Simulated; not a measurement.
According to plane-wave PAW PBEsol, LiBr in the rock salt structure (Fm-3m) relaxes to a = 5.411 Å. Li has 6 nearest neighbours from 2.71 Å (octahedral); Br has 6 nearest neighbours from 2.71 Å (octahedral). Its formation energy from the elements is -1.56 eV/atom, with no fitted shifts.

It is gapped at this level: 4.98 eV (smallest direct gap 4.99 eV). The valence maximum lies on the K–Γ line, 78 % of the way from K and the conduction minimum at Γ. HSE06 on the same cell gives 6.39 eV. Gap from PBEsol with spin–orbit coupling: 4.81 eV. Electrons at the band edge weigh 0.34 mₑ (isotropic). The hole mass is 0.44, 1.6, 9.2 mₑ (principal values).

The bulk modulus is 28.8 GPa. The relaxed-ion elastic constants in GPa are C11 = 52.5, C12 = 17.0, C44 = 19.8. The elastic constants imply a Debye temperature near 278 K. Perturbation theory gives ε∞ = 3.56. Born charges are Li +1.22, Br -1.22 e.

Measured, for comparison: gap (eV) 7.60 [temperature not stated; as given in arXiv:2211.14644] against 4.98 (4.81 with spin–orbit coupling); HSE06 6.39; a (Å) 5.459 [0 K or low temperature; as given in Klaus Doll, Hermann Stoll, Physical review. B, Condensed matter (1998), arXiv:cond-mat/9801031] against 5.411; B₀ (GPa) 26.3 [0 K or low temperature; 4 K; as given in Klaus Doll, Hermann Stoll, Physical review. B, Condensed matter (1998), arXiv:cond-mat/9801031] against 28.8. The calculation is for a static lattice.

Symmetry was held in the PBEsol relaxation. The references are the lowest solids computed at this level, not always the standard phases. Scalar-relativistic: spin–orbit coupling is off unless named, which matters more the heavier the elements.

Potentials: the later of the program's two PAW sets.
